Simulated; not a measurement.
**NH3+ (doublet): the correlation ladder at scale of all distances = 1.296, 6-31G**

Aim: climb from Hartree-Fock through coupled cluster and multireference methods for NH3+ (doublet) at one geometry and basis, and see what each rung misses.

Method: 6-31G, core rule «outside noble gas», up to 1 orbitals frozen; program: unnamed code, Gaussian basis.

The runs, in order: UHF; CCSD(T) on ROHF; CCSD(T) on UHF; BCCD(T) on ROHF; CISD; CCSDT(Q) on ROHF; CCSDT(Q) on UHF; CISDTQ; CCSDTQ on ROHF; CCSDTQ on UHF; CASSCF and MRCISD+Q, 3 electrons in 3 orbitals; CASSCF and NEVPT2, 3 electrons in 3 orbitals; CASSCF and MRCISD+Q, 7 electrons in 7 orbitals; CASSCF and NEVPT2, 7 electrons in 7 orbitals; Full CI.

12 further runs of the same task are left out: 8 that didn't finish, 4 set aside as unsound or not needed.

**1. The system**

The geometry derives from a PBE0/def2-TZVP stationary point (not a proven minimum). All distances are scaled together.

4 atoms, charge 1, spin multiplicity 2.

Atoms are counted from 1 here; the program's logs count them from 0.

No contacts short enough for the rule that draws bonds.

In the tables R marks a restricted open-shell determinant and U an unrestricted one; 'pair' is the active space of 3 electrons in 3 orbitals; 'valence' is the active space of 7 electrons in 7 orbitals; energies count from the table's Hartree-Fock row.

**2. UHF**

in.yaml reads:

```yaml
crystal:
  periodic: [false, false, false]
  atoms:
    - {symbol: N, position_ang: [0.000000, 0.000000, 0.000000]}
    - {symbol: H, position_ang: [1.327131, 0.017827, -0.000091]}
    - {symbol: H, position_ang: [-0.679004, 1.140410, -0.003580]}
    - {symbol: H, position_ang: [-0.648127, -1.158237, 0.003670]}
basis:
  gaussian: {orbitals: 6-31G}
total_charge: 1
magnetization: {spin_polarized: true, initial_magnetization: 1}
hamiltonian: {xc: hf}
output: {orbitals: {seedname: orbitals}}
```

Launch:

```
dft run in.yaml --threads 1 --pin off --events-out ev --progress --plain --max-ram 2393MiB
```

Standard output:

```text
Functional definition: HF
  name "HF"
  cite "Fock, Z. Phys. 61, 126 (1930) doi:10.1007/BF01340294"
  parent pbe
  exchange = exact_x
  correlation = 0
228 factors; integrals over basis functions are off by at most 2.8e-4 eV
mean field evaluation 1: about -1513.7752 eV, gradient 2.2e1 eV
mean field evaluation 2: about -1513.7740 eV, gradient 2.2e1 eV
mean field evaluation 4: about -1516.1492 eV, gradient 1.4e0 eV
mean field evaluation 8: about -1516.2101 eV, gradient 1.5e-1 eV
mean field -1516.21101940 eV, -55.7197272382 hartree, gradient 6.6e-6 eV, S^2 0.806617; 0 other end points of the search recorded, 0 dependent functions left out
reference -1516.21101940 eV, -55.7197272382 hartree; 5, 4 occupied and 10, 11 virtual orbitals, 228 factors
Total energy: -1516.21101940 eV, -55.7197272382 hartree
```

It took 1.2 s on 1 thread of Intel Xeon Platinum 8488C, shared host.

From the report: ⟨S²⟩ of the determinant 0.807 (pure doublet: 0.75).

**3. CCSD(T) on ROHF**

Changes to in.yaml since step 2:

```diff
@@ -10,4 +10,4 @@
 total_charge: 1
-magnetization: {spin_polarized: true, initial_magnetization: 1}
-hamiltonian: {xc: hf}
-output: {orbitals: {seedname: orbitals}}
+magnetization: {spin_polarized: false, initial_magnetization: 1}
+correlation: {method: ccsd_t, electrons: outside_noble_gas}
+output: {forces: true}
```

The command is unchanged.

Standard output (excerpt; [...] marks lines left out):

```text
Functional definition: HF
  name "HF"
  cite "Fock, Z. Phys. 61, 126 (1930) doi:10.1007/BF01340294"
  parent pbe
[...]
228 factors; integrals over basis functions are off by at most 2.8e-4 eV
[...]
mean field -1516.05170414 eV, -55.7138725102 hartree, gradient 2.6e-6 eV, S^2 0.750000; 0 other end points of the search recorded, 0 dependent functions left out
1 core orbitals not correlated: weight in the atoms' cores, before any rotation towards them, 1.000 or more for the frozen orbitals, at most 0.000 for the correlated occupied ones
reference -1516.05170414 eV, -55.7138725102 hartree; 4, 3 occupied and 10, 11 virtual orbitals, 228 factors
second order -2.99397198 eV of doubles, -0.04089834 eV of singles
cycle   1  -3.35080978 eV  change   -3.1e-1 eV  update   5.9e-2
[...]
cycle  11  -3.67889057 eV  change   -7.8e-7 eV  update   8.8e-7
perturbative correction -0.05724533 eV, -0.0021037271 hartree
[...]
Total energy: -1519.78784004 eV, -55.8511729723 hartree
Atom 0 at     0.000000     0.000000     0.000000 Å, force     0.000000     0.000000     0.000000 eV/Å
Atom 1 at     1.327131     0.017827    -0.000091 Å, force    -4.918414    -0.066067     0.000336 eV/Å
Atom 2 at    -0.679004     1.140410    -0.003580 Å, force     2.516423    -4.226417     0.013266 eV/Å
Atom 3 at    -0.648127    -1.158237     0.003670 Å, force     2.401990     4.292484    -0.013602 eV/Å
Dipole moment:    -0.000000    -0.000000     0.000000 e Å
```

Wall time 0.27 s (1 thread of Intel Xeon Platinum 8488C, shared host).

From the report: correlation -3.7361 eV; T1 0.026; largest double amplitude 0.08.

**4. CCSD(T) on UHF**

Changes to in.yaml since step 3:

```diff
@@ -10,3 +10,3 @@
 total_charge: 1
-magnetization: {spin_polarized: false, initial_magnetization: 1}
+magnetization: {spin_polarized: true, initial_magnetization: 1}
 correlation: {method: ccsd_t, electrons: outside_noble_gas}
```

Launched as before.

Standard output (excerpt; [...] marks lines left out):

```text
Functional definition: HF
  name "HF"
  cite "Fock, Z. Phys. 61, 126 (1930) doi:10.1007/BF01340294"
  parent pbe
[...]
228 factors; integrals over basis functions are off by at most 2.8e-4 eV
[...]
mean field -1516.21101940 eV, -55.7197272382 hartree, gradient 2.6e-6 eV, S^2 0.806617; 0 other end points of the search recorded, 0 dependent functions left out
1 core orbitals not correlated: weight in the atoms' cores, before any rotation towards them, 1.000 or more for the frozen orbitals, at most 0.000 for the correlated occupied ones
reference -1516.21101940 eV, -55.7197272382 hartree; 4, 3 occupied and 10, 11 virtual orbitals, 228 factors
second order -2.89042427 eV of doubles, -0.00000000 eV of singles
cycle   1  -3.18394224 eV  change   -2.9e-1 eV  update   5.7e-2
[...]
cycle  11  -3.51838477 eV  change   -6.5e-7 eV  update   8.0e-7
perturbative correction -0.05610613 eV, -0.0020618623 hartree
[...]
Total energy: -1519.78551030 eV, -55.8510873559 hartree
Atom 0 at     0.000000     0.000000     0.000000 Å, force     0.000000     0.000000     0.000000 eV/Å
Atom 1 at     1.327131     0.017827    -0.000091 Å, force    -4.926003    -0.066169     0.000337 eV/Å
Atom 2 at    -0.679004     1.140410    -0.003580 Å, force     2.520306    -4.232938     0.013287 eV/Å
Atom 3 at    -0.648127    -1.158237     0.003670 Å, force     2.405696     4.299107    -0.013623 eV/Å
Dipole moment:    -0.000000     0.000000    -0.000000 e Å
```

Wall time 0.33 s (1 thread of Intel Xeon Platinum 8488C, shared host).

From the report: ⟨S²⟩ of the determinant 0.807 (pure doublet: 0.75); correlation -3.5745 eV; T1 0.022; largest double amplitude 0.08.

**5. BCCD(T) on ROHF**

Changes to in.yaml since step 4:

```diff
@@ -10,4 +10,3 @@
 total_charge: 1
-magnetization: {spin_polarized: true, initial_magnetization: 1}
-correlation: {method: ccsd_t, electrons: outside_noble_gas}
-output: {forces: true}
+magnetization: {spin_polarized: false, initial_magnetization: 1}
+correlation: {method: bccd_t, electrons: outside_noble_gas}
```

Launched as before.

Standard output (excerpt; [...] marks lines left out):

```text
Functional definition: HF
  name "HF"
  cite "Fock, Z. Phys. 61, 126 (1930) doi:10.1007/BF01340294"
  parent pbe
[...]
228 factors; integrals over basis functions are off by at most 2.8e-4 eV
[...]
mean field -1516.05170414 eV, -55.7138725102 hartree, gradient 2.6e-6 eV, S^2 0.750000; 0 other end points of the search recorded, 0 dependent functions left out
1 core orbitals not correlated: weight in the atoms' cores, before any rotation towards them, 1.000 or more for the frozen orbitals, at most 0.000 for the correlated occupied ones
reference -1516.05170414 eV, -55.7138725102 hartree; 4, 3 occupied and 10, 11 virtual orbitals, 228 factors
second order -2.99397198 eV of doubles, -0.04089834 eV of singles
cycle   1  -3.38330492 eV  change   -3.5e-1 eV  update   6.0e-2
[...]
cycle  11  -3.67377897 eV  change   -1.2e-6 eV  update   2.1e-6
perturbative correction -0.06026403 eV, -0.0022146622 hartree
Total energy: -1519.78574714 eV, -55.8510960596 hartree
```

Run time: 0.33 s. Hardware: 1 thread of Intel Xeon Platinum 8488C, shared host.

From the report: correlation -3.7340 eV; largest double amplitude 0.08.

**6. CISD**

Changes to in.yaml since step 5:

```diff
@@ -11,2 +11,2 @@
 magnetization: {spin_polarized: false, initial_magnetization: 1}
-correlation: {method: bccd_t, electrons: outside_noble_gas}
+correlation: {active_space: {ras: {orbitals: [3, 1, 10], electrons: 7, max_holes: 2, max_particles: 2}, fixed_orbitals: true}}
```

Same command.

Standard output:

```text
Functional definition: HF
  name "HF"
  cite "Fock, Z. Phys. 61, 126 (1930) doi:10.1007/BF01340294"
  parent pbe
  exchange = exact_x
  correlation = 0
228 factors; integrals over basis functions are off by at most 2.8e-4 eV
mean field evaluation 1: about -1513.7818 eV, gradient 3.1e1 eV
mean field evaluation 2: about -1513.7803 eV, gradient 3.1e1 eV
mean field evaluation 4: about -1516.0429 eV, gradient 1.3e0 eV
mean field evaluation 8: about -1516.0517 eV, gradient 2.2e-4 eV
mean field -1516.05170414 eV, -55.7138725102 hartree, gradient 2.6e-6 eV, S^2 0.750000; 0 other end points of the search recorded, 0 dependent functions left out
reference -1516.05170414 eV, -55.7138725102 hartree; 5, 4 occupied and 10, 11 virtual orbitals, 228 factors
state -1519.54439581 eV, -55.8422265618 hartree
Total energy: -1519.54439581 eV, -55.8422265618 hartree
```

Wall time 0.21 s (1 thread of Intel Xeon Platinum 8488C, shared host).

From the report: 860 determinants.

**7. CCSDT(Q) on ROHF**

Changes to in.yaml since step 6:

```diff
@@ -11,2 +11,2 @@
 magnetization: {spin_polarized: false, initial_magnetization: 1}
-correlation: {active_space: {ras: {orbitals: [3, 1, 10], electrons: 7, max_holes: 2, max_particles: 2}, fixed_orbitals: true}}
+correlation: {method: ccsdt_q, electrons: outside_noble_gas}
```

Same command.

Standard output (excerpt; [...] marks lines left out):

```text
Functional definition: HF
  name "HF"
  cite "Fock, Z. Phys. 61, 126 (1930) doi:10.1007/BF01340294"
  parent pbe
[...]
345 factors; integrals over basis functions are off by at most 2.0e-8 eV
[...]
mean field -1516.05171517 eV, -55.7138729157 hartree, gradient 2.6e-6 eV, S^2 0.750000; 0 other end points of the search recorded, 0 dependent functions left out
1 core orbitals not correlated: weight in the atoms' cores, before any rotation towards them, 1.000 or more for the frozen orbitals, at most 0.000 for the correlated occupied ones
reference -1516.05171517 eV, -55.7138729157 hartree; 4, 3 occupied and 10, 11 virtual orbitals, 345 factors
second order -2.99401177 eV of doubles, -0.04089699 eV of singles
cycle   1  -3.35082268 eV  change   -3.1e-1 eV  update   6.2e-2
[...]
cycle  14  -3.74513160 eV  change    2.7e-7 eV  update   2.9e-7
perturbative correction -0.01058327 eV, -0.0003889280 hartree
Total energy: -1519.80743004 eV, -55.8518928915 hartree
```

Run time: 1.9 s. Hardware: 1 thread of Intel Xeon Platinum 8488C, shared host.

From the report: correlation -3.7557 eV; T1 0.025; largest double amplitude 0.08.

**8. CCSDT(Q) on UHF**

Changes to in.yaml since step 7:

```diff
@@ -10,3 +10,3 @@
 total_charge: 1
-magnetization: {spin_polarized: false, initial_magnetization: 1}
+magnetization: {spin_polarized: true, initial_magnetization: 1}
 correlation: {method: ccsdt_q, electrons: outside_noble_gas}
```

The command is unchanged.

Standard output (excerpt; [...] marks lines left out):

```text
Functional definition: HF
  name "HF"
  cite "Fock, Z. Phys. 61, 126 (1930) doi:10.1007/BF01340294"
  parent pbe
[...]
345 factors; integrals over basis functions are off by at most 2.0e-8 eV
[...]
mean field -1516.21102358 eV, -55.7197273919 hartree, gradient 2.6e-6 eV, S^2 0.806615; 0 other end points of the search recorded, 0 dependent functions left out
1 core orbitals not correlated: weight in the atoms' cores, before any rotation towards them, 1.000 or more for the frozen orbitals, at most 0.000 for the correlated occupied ones
reference -1516.21102358 eV, -55.7197273919 hartree; 4, 3 occupied and 10, 11 virtual orbitals, 345 factors
second order -2.89046472 eV of doubles, -0.00000000 eV of singles
cycle   1  -3.18395951 eV  change   -2.9e-1 eV  update   6.0e-2
[...]
cycle  14  -3.58583567 eV  change    1.3e-8 eV  update   2.8e-7
perturbative correction -0.01073463 eV, -0.0003944904 hartree
Total energy: -1519.80759388 eV, -55.8518989125 hartree
```

It took 1.7 s on 1 thread of Intel Xeon Platinum 8488C, shared host.

From the report: ⟨S²⟩ of the determinant 0.807 (pure doublet: 0.75); correlation -3.5966 eV; T1 0.022; largest double amplitude 0.08.

**9. CISDTQ**

Changes to in.yaml since step 8:

```diff
@@ -10,3 +10,3 @@
 total_charge: 1
-magnetization: {spin_polarized: true, initial_magnetization: 1}
-correlation: {method: ccsdt_q, electrons: outside_noble_gas}
+magnetization: {spin_polarized: false, initial_magnetization: 1}
+correlation: {active_space: {ras: {orbitals: [3, 1, 10], electrons: 7, max_holes: 4, max_particles: 4}, fixed_orbitals: true}}
```

Launched as before.

Standard output:

```text
Functional definition: HF
  name "HF"
  cite "Fock, Z. Phys. 61, 126 (1930) doi:10.1007/BF01340294"
  parent pbe
  exchange = exact_x
  correlation = 0
228 factors; integrals over basis functions are off by at most 2.8e-4 eV
mean field evaluation 1: about -1513.7818 eV, gradient 3.1e1 eV
mean field evaluation 2: about -1513.7803 eV, gradient 3.1e1 eV
mean field evaluation 4: about -1516.0429 eV, gradient 1.3e0 eV
mean field evaluation 8: about -1516.0517 eV, gradient 2.2e-4 eV
mean field -1516.05170414 eV, -55.7138725102 hartree, gradient 2.6e-6 eV, S^2 0.750000; 0 other end points of the search recorded, 0 dependent functions left out
reference -1516.05170414 eV, -55.7138725102 hartree; 5, 4 occupied and 10, 11 virtual orbitals, 228 factors
state -1519.80035406 eV, -55.8516328539 hartree
Total energy: -1519.80035406 eV, -55.8516328539 hartree
```

It took 0.78 s on 1 thread of Intel Xeon Platinum 8488C, shared host.

From the report: 27,038 determinants.

**10. CCSDTQ on ROHF**

Changes to in.yaml since step 9:

```diff
@@ -11,2 +11,2 @@
 magnetization: {spin_polarized: false, initial_magnetization: 1}
-correlation: {active_space: {ras: {orbitals: [3, 1, 10], electrons: 7, max_holes: 4, max_particles: 4}, fixed_orbitals: true}}
+correlation: {method: ccsdtq, electrons: outside_noble_gas}
```

The command is unchanged.

Standard output (excerpt; [...] marks lines left out):

```text
Functional definition: HF
  name "HF"
  cite "Fock, Z. Phys. 61, 126 (1930) doi:10.1007/BF01340294"
  parent pbe
[...]
345 factors; integrals over basis functions are off by at most 2.0e-8 eV
[...]
mean field -1516.05171517 eV, -55.7138729157 hartree, gradient 2.6e-6 eV, S^2 0.750000; 0 other end points of the search recorded, 0 dependent functions left out
1 core orbitals not correlated: weight in the atoms' cores, before any rotation towards them, 1.000 or more for the frozen orbitals, at most 0.000 for the correlated occupied ones
reference -1516.05171517 eV, -55.7138729157 hartree; 4, 3 occupied and 10, 11 virtual orbitals, 345 factors
second order -2.99401177 eV of doubles, -0.04089699 eV of singles
cycle   1  -3.35082239 eV  change   -3.1e-1 eV  update   6.2e-2
[...]
cycle  14  -3.75530929 eV  change    7.6e-7 eV  update   6.1e-7
Total energy: -1519.80702446 eV, -55.8518779868 hartree
```

Wall time 9 s (1 thread of Intel Xeon Platinum 8488C, shared host).

From the report: correlation -3.7553 eV; T1 0.025; largest double amplitude 0.08.

**11. CCSDTQ on UHF**

Changes to in.yaml since step 10:

```diff
@@ -10,3 +10,3 @@
 total_charge: 1
-magnetization: {spin_polarized: false, initial_magnetization: 1}
+magnetization: {spin_polarized: true, initial_magnetization: 1}
 correlation: {method: ccsdtq, electrons: outside_noble_gas}
```

The command is unchanged.

Standard output (excerpt; [...] marks lines left out):

```text
Functional definition: HF
  name "HF"
  cite "Fock, Z. Phys. 61, 126 (1930) doi:10.1007/BF01340294"
  parent pbe
[...]
345 factors; integrals over basis functions are off by at most 2.0e-8 eV
[...]
mean field -1516.21102358 eV, -55.7197273919 hartree, gradient 2.6e-6 eV, S^2 0.806615; 0 other end points of the search recorded, 0 dependent functions left out
1 core orbitals not correlated: weight in the atoms' cores, before any rotation towards them, 1.000 or more for the frozen orbitals, at most 0.000 for the correlated occupied ones
reference -1516.21102358 eV, -55.7197273919 hartree; 4, 3 occupied and 10, 11 virtual orbitals, 345 factors
second order -2.89046472 eV of doubles, -0.00000000 eV of singles
cycle   1  -3.18395915 eV  change   -2.9e-1 eV  update   6.0e-2
[...]
cycle  14  -3.59634421 eV  change    5.3e-7 eV  update   5.8e-7
Total energy: -1519.80736779 eV, -55.8518906038 hartree
```

It took 8.5 s on 1 thread of Intel Xeon Platinum 8488C, shared host.

From the report: ⟨S²⟩ of the determinant 0.807 (pure doublet: 0.75); correlation -3.5963 eV; T1 0.023; largest double amplitude 0.08.

**12. CASSCF and MRCISD+Q, 3 electrons in 3 orbitals**

Changes to in.yaml since step 11:

```diff
@@ -10,3 +10,3 @@
 total_charge: 1
-magnetization: {spin_polarized: true, initial_magnetization: 1}
-correlation: {method: ccsdtq, electrons: outside_noble_gas}
+magnetization: {spin_polarized: false, initial_magnetization: 1}
+correlation: {method: fic_mrcisd_q, electrons: outside_noble_gas, active_space: {window: {electrons: 3, orbitals: 3}}}
```

Same command.

Standard output (excerpt; [...] marks lines left out):

```text
Functional definition: HF
  name "HF"
  cite "Fock, Z. Phys. 61, 126 (1930) doi:10.1007/BF01340294"
  parent pbe
[...]
228 factors; integrals over basis functions are off by at most 2.8e-4 eV
[...]
mean field -1516.05170414 eV, -55.7138725102 hartree, gradient 2.6e-6 eV, S^2 0.750000; 0 other end points of the search recorded, 0 dependent functions left out
reference -1516.05170414 eV, -55.7138725102 hartree; 5, 4 occupied and 10, 11 virtual orbitals, 228 factors
state -1516.83337266 eV, -55.7425982988 hartree
contracted CI cycle   1: correlation 0.00000000 eV, 0.0000000000 hartree, residual 1.31e1 eV
contracted CI cycle   2: correlation -2.57682863 eV, -0.0946967055 hartree, residual 3.02e0 eV
contracted CI cycle   3: correlation -2.77939366 eV, -0.1021408331 hartree, residual 1.06e0 eV
contracted CI cycle   4: correlation -2.80289554 eV, -0.1030045112 hartree, residual 2.83e-1 eV
contracted CI cycle   5: correlation -2.80462811 eV, -0.1030681818 hartree, residual 9.08e-2 eV
contracted CI cycle   6: correlation -2.80479281 eV, -0.1030742345 hartree, residual 2.97e-2 eV
contracted CI cycle   7: correlation -2.80480958 eV, -0.1030748508 hartree, residual 1.04e-2 eV
contracted CI cycle   8: correlation -2.80481160 eV, -0.1030749253 hartree, residual 3.46e-3 eV
contracted CI cycle   9: correlation -2.80481183 eV, -0.1030749336 hartree, residual 1.08e-3 eV
state -1516.83337266 eV, -55.7425982988 hartree; corrected -1519.81239867 eV, -55.8520754851 hartree
Total energy: -1519.81239867 eV, -55.8520754851 hartree
```

Run time: 0.3 s. Hardware: 1 thread of Intel Xeon Platinum 8488C, shared host.

From the report: 5 determinants; active occupations 1.95, 1.00, 0.05.

**13. CASSCF and NEVPT2, 3 electrons in 3 orbitals**

Changes to in.yaml since step 12:

```diff
@@ -11,2 +11,2 @@
 magnetization: {spin_polarized: false, initial_magnetization: 1}
-correlation: {method: fic_mrcisd_q, electrons: outside_noble_gas, active_space: {window: {electrons: 3, orbitals: 3}}}
+correlation: {method: sc_nevpt2, electrons: outside_noble_gas, active_space: {window: {electrons: 3, orbitals: 3}}}
```

Same command.

Standard output:

```text
Functional definition: HF
  name "HF"
  cite "Fock, Z. Phys. 61, 126 (1930) doi:10.1007/BF01340294"
  parent pbe
  exchange = exact_x
  correlation = 0
228 factors; integrals over basis functions are off by at most 2.8e-4 eV
mean field evaluation 1: about -1513.7818 eV, gradient 3.1e1 eV
mean field evaluation 2: about -1513.7803 eV, gradient 3.1e1 eV
mean field evaluation 4: about -1516.0429 eV, gradient 1.3e0 eV
mean field evaluation 8: about -1516.0517 eV, gradient 2.2e-4 eV
mean field -1516.05170414 eV, -55.7138725102 hartree, gradient 2.6e-6 eV, S^2 0.750000; 0 other end points of the search recorded, 0 dependent functions left out
reference -1516.05170414 eV, -55.7138725102 hartree; 5, 4 occupied and 10, 11 virtual orbitals, 228 factors
state -1516.83337266 eV, -55.7425982988 hartree
state -1516.83337266 eV, -55.7425982988 hartree; corrected -1519.25158332 eV, -55.8314659015 hartree
Total energy: -1519.25158332 eV, -55.8314659015 hartree
```

It took 0.15 s on 1 thread of Intel Xeon Platinum 8488C, shared host.

From the report: 5 determinants; active occupations 1.95, 1.00, 0.05.

(Part 1 of 2 ends here.)
